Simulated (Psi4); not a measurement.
# SF2 (sulfur difluoride), step by step

We compute a structure relaxation (B3LYP/6-31G**), then vibrational wavenumbers, then a single-point energy (MP2/cc-pVTZ), then the vertical excitations (TD-B3LYP/6-31G**) of SF2 (sulfur difluoride). 

The results are computed with Psi4 1.11.

**The experiment to reproduce.**

From NIST CCCBDB, for the gas: dipole moment 1.05 D.

The runs below are set against these values where they give the same quantity.

### 1 The structure to begin with

SF2 has 3 atoms, charge 0, and is taken as a singlet. As SMILES, `FSF`. The shape is that of a GFN2-xTB optimisation. The run starts from this shape.

Bond lengths: F1–S2 1.632 Å, S2–F3 1.632 Å. Angles: F1–S2–F3 97.2°.

### 2 A structure relaxation at B3LYP/6-31G(d,p) (density fitting, Cartesian functions) (run 1)

The input, calc.dat:

```
memory 1.6 GB

molecule mol {
  0 1
  F
  S 1 1.632318
  F 2 1.632139 1 97.16102
  units angstrom
}

set {
  basis        6-31G**
  geom_maxiter 60
}

result, w = optimize('b3lyp', return_wfn=True)
```

Command:

```sh
psi4 -i calc.dat -o calc.out -n 1
```

calc.out:

```text
[...]
  Running in cs symmetry.
[...]
  Nuclear repulsion =  110.880889473042359
[...]
  Multiplicity = 1
[...]
  Nalpha       = 17
  Nbeta        = 17
[...]
    Number of basis functions: 49
[...]
   @DF-RKS iter   1:  -597.75369256378940   -2.37332e-01   9.78024e-03 DIIS/ADIIS
[...]
   @DF-RKS iter   6:  -597.79803544080642   -1.13687e-13   7.90489e-09 DIIS
[...]
    Orbital Energies [Eh]
    ---------------------
    Doubly Occupied:
       1Ap   -89.021516     2Ap   -24.733713     3Ap   -24.733711
       4Ap    -8.068483     5Ap    -6.037482     6Ap    -6.033156
       1App   -6.017926     7Ap    -1.242261     8Ap    -1.206346
       9Ap    -0.732646    10Ap    -0.549138    11Ap    -0.504621
       2App   -0.485800     3App   -0.438985    12Ap    -0.428993
      13Ap    -0.417949     4App   -0.250125
[...]
  @DF-RKS Final Energy:  -597.79803544080642
   => Energetics <=
    Nuclear Repulsion Energy =            110.9754224129961528
    One-Electron Energy =               -1048.9093426301567433
    Two-Electron Energy =                 377.7301523738769902
    DFT Exchange-Correlation Energy =     -37.5942675975228227
    Empirical Dispersion Energy =           0.0000000000000000
    VV10 Nonlocal Energy =                  0.0000000000000000
    Total Energy =                       -597.7980354408064159
[...]
 Multipole Moments:
 ------------------------------------------------------------------------------------
     Multipole            Electronic (a.u.)      Nuclear  (a.u.)        Total (a.u.)
 ------------------------------------------------------------------------------------
 L = 1.  Multiply by 2.5417464519 to convert [e a0] to [Debye]
 Dipole X            :          0.3189899           -0.7013566           -0.3823668
 Dipole Y            :          0.2674682           -0.5880863           -0.3206182
 Dipole Z            :          0.0000000            0.0000000            0.0000000
 Magnitude           :                                                    0.4989993
[...]
  -Total Gradient:
     Atom            X                  Y                   Z
    ------   -----------------  -----------------  -----------------
       1        0.000040401015     0.000049199517     0.000000000000
       2        0.000045583082     0.000036614438     0.000000000000
       3        0.000053884839     0.000031478724     0.000000000000
[...]
    Final optimized geometry and variables:
    Molecular point group: cs
    Full point group: Cs
    Geometry (in Angstrom), charge = 0, multiplicity = 1:
    F
    S             1    1.625332
    F             2    1.625330      1  100.040572
    Psi4 run time: 0:00:07.18
[...]
```

On the terminal:

```text
Optimizer: Optimization complete!
```

It took 8.7 s on 1 thread of Intel Xeon Platinum 8375C at 2.90GHz (Ice Lake), shared host; peak memory 0.31 GiB.

Step by step:

```
step  energy from the first frame kept (eV)  largest force (eV/Å)
   0                                 0.0000                0.5645
   1                                -0.0096                0.1072
   2                                -0.0098                0.0201
   3                                -0.0099                0.0033
```

After the run. Bond lengths: F1–S2 1.625 Å, S2–F3 1.625 Å. Angles: F1–S2–F3 100.0°.

### 3 Vibrational wavenumbers at B3LYP/6-31G(d,p) (density fitting, Cartesian functions) (run 2)

The input, f2s.dat:

```
memory 1.6 GB

molecule m {
  F      0.88574676     2.14985071     0.72452478
  S     -1.14962245     0.26858866    -0.59903940
  F      0.23986294    -2.43185453    -0.14012130
  units bohr
}

set globals {
  basis 6-31G**
  reference rks
  t 400.0
  rotational_symmetry_number 2
}

frequency("b3lyp")
```

Command:

```sh
psi4 -i f2s.dat -o f2s.out -n 1
```

f2s.out, shortened:

```text
[...]
  Running in cs symmetry.
[...]
  Nuclear repulsion =  110.975438155128927
[...]
  Multiplicity = 1
[...]
  Nalpha       = 17
  Nbeta        = 17
[...]
    Number of basis functions: 49
[...]
   @DF-RKS iter   1:  -597.75561970799890   -2.23459e-01   9.63409e-03 DIIS/ADIIS
[...]
  Running in c1 symmetry.
[...]
   @DF-RKS iter  10:  -597.79803544115339   -3.63798e-12   7.03247e-09 DIIS
[...]
    Orbital Energies [Eh]
    ---------------------
    Doubly Occupied:
       1A    -89.021516     2A    -24.733712     3A    -24.733712
       4A     -8.068483     5A     -6.037482     6A     -6.033156
       7A     -6.017926     8A     -1.242261     9A     -1.206346
      10A     -0.732646    11A     -0.549138    12A     -0.504621
      13A     -0.485800    14A     -0.438985    15A     -0.428993
      16A     -0.417949    17A     -0.250125
[...]
  @DF-RKS Final Energy:  -597.79803544115339
   => Energetics <=
    Nuclear Repulsion Energy =            110.9754318974323155
    One-Electron Energy =               -1048.9093633446057083
    Two-Electron Energy =                 377.7301638096250258
    DFT Exchange-Correlation Energy =     -37.5942678036050921
    Empirical Dispersion Energy =           0.0000000000000000
    VV10 Nonlocal Energy =                  0.0000000000000000
    Total Energy =                       -597.7980354411533881
[...]
 Multipole Moments:
[...]
  -Total Gradient:
     Atom            X                  Y                   Z
    ------   -----------------  -----------------  -----------------
       1        0.000063494960    -0.000001698136     0.000000029225
       2        0.000056951915    -0.000013098181     0.000000029615
       3        0.000058078888    -0.000023263217     0.000000033111
[...]
  ==> Harmonic Vibrational Analysis <==
[...]
  Freq [cm^-1]                 316.3806            824.6936            828.3922
[...]
  IR activ [km/mol]             5.9003             111.5821            54.5806
[...]
  Total E_0, Enthalpy at 0 [K]                                                         -597.79354867 [Eh]
[...]
  Total H, Enthalpy at  400.00 [K]                                                     -597.78739595 [Eh]
[...]
  Total G, Gibbs energy at  400.00 [K]                                                 -597.82894983 [Eh]
[...]
```

Standard output:

```text
Warning: used thermodynamics relations inappropriate for low-frequency modes: ['316.3806']
```

Run time: 23 s. Hardware: 1 thread of Intel Xeon Platinum 8375C at 2.90GHz (Ice Lake), shared host; peak memory 0.3 GiB.

### 4 The energy at MP2/cc-pVTZ (density fitting, density fitting for correlation) (run 3)

The input, f2s.inp:

```
memory 1.6 GB

molecule geom {
  F      0.468717     1.137652     0.383402
  S     -0.608354     0.142131    -0.316998
  F      0.126930    -1.286882    -0.074149
}

set globals {
  basis       cc-pVTZ
  reference   rhf
  freeze_core true
}

energy_value, wavefunction = energy('mp2', return_wfn=True)
print_variables()
```

Command:

```sh
psi4 -i f2s.inp -o f2s.out -n 1
```

f2s.out:

```text
[...]
  Running in cs symmetry.
[...]
  Nuclear repulsion =  110.975438164702808
[...]
  Multiplicity = 1
[...]
  Nalpha       = 17
  Nbeta        = 17
[...]
    Number of basis functions: 94
[...]
   @DF-RHF iter   1:  -596.38071405181142   -5.41604e-01   5.34213e-03 ADIIS/DIIS
[...]
   @DF-RHF iter  11:  -596.43441748500913   -1.25056e-12   2.56303e-09 DIIS
[...]
    Orbital Energies [Eh]
    ---------------------
    Doubly Occupied:
       1Ap   -92.124767     2Ap   -26.343100     3Ap   -26.343091
       4Ap    -9.110703     5Ap    -6.791314     6Ap    -6.789826
       1App   -6.786868     7Ap    -1.654714     8Ap    -1.619222
       9Ap    -0.984575    10Ap    -0.760426     2App   -0.737114
      11Ap    -0.736930     3App   -0.697270    12Ap    -0.664628
      13Ap    -0.600956     4App   -0.404807
[...]
  @DF-RHF Final Energy:  -596.43441748500913
   => Energetics <=
    Nuclear Repulsion Energy =            110.9754381647028083
    One-Electron Energy =               -1048.5190850802080149
    Two-Electron Energy =                 341.1092294304960433
    Total Energy =                       -596.4344174850091349
[...]
 Multipole Moments:
 ------------------------------------------------------------------------------------
     Multipole            Electronic (a.u.)      Nuclear  (a.u.)        Total (a.u.)
 ------------------------------------------------------------------------------------
 L = 1.  Multiply by 2.5417464519 to convert [e a0] to [Debye]
 Dipole X            :          0.2737842           -0.8951608           -0.6213765
 Dipole Y            :         -0.0583832            0.1908765            0.1324932
 Dipole Z            :          0.0000000            0.0000000            0.0000000
 Magnitude           :                                                    0.6353450
[...]
```

Run time: 2.8 s. Hardware: 1 thread of Intel Xeon Platinum 8375C at 2.90GHz (Ice Lake), shared host; peak memory 0.3 GiB.

### 5 The vertical excitations at TD-B3LYP/6-31G(d,p) (density fitting, Cartesian functions, save jk yes) (run 4)

The input, input.inp:

```
memory 1600 MB

molecule {
  F      0.468717     1.137652     0.383402
  S     -0.608354     0.142131    -0.316998
  F      0.126930    -1.286882    -0.074149
}

set basis 6-31G**
set save_jk true

from psi4.driver.procrouting.response.scf_response import tdscf_excitations
e_tot, wfn = energy("b3lyp", return_wfn=True)
states = tdscf_excitations(wfn, states=4, tda=False)
print_variables()
```

Command:

```sh
psi4 -i input.inp -o input.out -n 1
```

input.out, shortened:

```text
[...]
  Running in cs symmetry.
[...]
  Nuclear repulsion =  110.975438164702808
[...]
  Multiplicity = 1
[...]
  Nalpha       = 17
  Nbeta        = 17
[...]
    Number of basis functions: 49
[...]
   @DF-RKS iter   1:  -597.75561970678882   -2.23459e-01   9.63409e-03 ADIIS/DIIS
[...]
   @DF-RKS iter   7:  -597.79803543812500   -6.71537e-09   6.02469e-07 DIIS
[...]
  @DF-RKS Final Energy:  -597.79803543812500
   => Energetics <=
    Nuclear Repulsion Energy =            110.9754381647028083
    One-Electron Energy =               -1048.9091928940888465
    Two-Electron Energy =                 377.7299786618217468
    DFT Exchange-Correlation Energy =     -37.5942593705607067
    Empirical Dispersion Energy =           0.0000000000000000
    VV10 Nonlocal Energy =                  0.0000000000000000
    Total Energy =                       -597.7980354381249981
[...]
 Multipole Moments:
 ------------------------------------------------------------------------------------
     Multipole            Electronic (a.u.)      Nuclear  (a.u.)        Total (a.u.)
 ------------------------------------------------------------------------------------
 L = 1.  Multiply by 2.5417464519 to convert [e a0] to [Debye]
 Dipole X            :          0.4071323           -0.8951608           -0.4880285
 Dipole Y            :         -0.0868113            0.1908765            0.1040652
 Dipole Z            :          0.0000000            0.0000000            0.0000000
 Magnitude           :                                                    0.4990004
[...]
**********                               WARNING                                **********
**********       The names of excited state variables changed between 1.5       **********
[...]
**********                               WARNING                                **********
**********  Length-gauge rotatory strengths are **NOT** gauge-origin invariant  **********
[...]
                                    Excitation Energy         Total Energy        Oscillator Strength             Rotatory Strength
[...]
Excited State    1 (1 App):   0.12737 au   357.72 nm f = 0.0000
[...]
Excited State    2 (1 App):   0.16997 au   268.06 nm f = 0.0050
[...]
Excited State    3 (1 Ap):   0.30788 au   147.99 nm f = 0.0067
[...]
Excited State    4 (1 Ap):   0.31404 au   145.09 nm f = 0.0226
[...]
```

It took 7.2 s on 1 thread of Intel Xeon Platinum 8375C at 2.90GHz (Ice Lake), shared host; peak memory 0.29 GiB.

The roots found:

```
excited state  energy (eV)  strength  label
            1        3.466    0.0000  App 1
            2        4.625    0.0050  App 1
            3        8.378    0.0067   Ap 1
            4        8.546    0.0226   Ap 1
```

### 6 Outcome

| quantity | value |
| --- | --- |
| run 1, B3LYP/6-31G**: total energy at the end | -597.79804 Eh |
| run 1, B3LYP/6-31G**: dipole moment | 1.27 D |
| run 1, B3LYP/6-31G**: HOMO energy | -6.81 eV |
| run 1, B3LYP/6-31G**: LUMO energy | -1.73 eV |
| run 1, B3LYP/6-31G**: HOMO–LUMO gap | 5.07 eV |
| run 2, B3LYP/6-31G**: lowest harmonic wavenumber | 316 cm⁻¹ |
| run 2, B3LYP/6-31G**: highest harmonic wavenumber | 828 cm⁻¹ |
| run 2, B3LYP/6-31G**: zero-point energy | 11.8 kJ/mol |
| run 2, B3LYP/6-31G**: ideal-gas entropy at 400 K (symmetry number 2 as used) | 65.2 cal/(mol K) |
| run 3, MP2/cc-pVTZ: total energy | -597.11135 Eh |
| run 3, MP2/cc-pVTZ: HOMO energy (Hartree–Fock orbitals) | -11.02 eV |
| run 3, MP2/cc-pVTZ: LUMO energy (Hartree–Fock orbitals) | 2.42 eV |
| run 3, MP2/cc-pVTZ: HOMO–LUMO gap (Hartree–Fock orbitals) | 13.44 eV |
| run 3, MP2/cc-pVTZ: correlation energy (7 core orbitals frozen) | -676.9 mEh |
| run 4, TD-B3LYP/6-31G**: ground-state or mean-field energy | -597.79804 Eh |
| run 4, TD-B3LYP/6-31G**: dipole moment (B3LYP Kohn–Sham density) | 1.27 D |
| run 4, TD-B3LYP/6-31G**: HOMO energy (B3LYP Kohn–Sham orbitals) | -6.81 eV |
| run 4, TD-B3LYP/6-31G**: LUMO energy (B3LYP Kohn–Sham orbitals) | -1.73 eV |
| run 4, TD-B3LYP/6-31G**: HOMO–LUMO gap (B3LYP Kohn–Sham orbitals) | 5.07 eV |
| run 4, TD-B3LYP/6-31G**: lowest excitation energy | 3.47 eV |

**Reading.** The optimisation (run 1, B3LYP/6-31G**) took 4 steps and changed the energy by -0.010 eV. All 3 modes (run 2, B3LYP/6-31G**) are real, so the shape is a minimum at this level. At B3LYP/6-31G**: The measured dipole moment is 1.05 D (NIST CCCBDB); the computed value is 0.22 D (21 %) too high. The brightest of the 4 transitions from the ground state lies at 8.55 eV (145 nm, f = 0.023); the lowest, at 3.47 eV, has f = 0.000. Roots above 6.8 eV lie over the negative of the HOMO energy, where those of Rydberg kind are poorly described; valence roots are less touched.
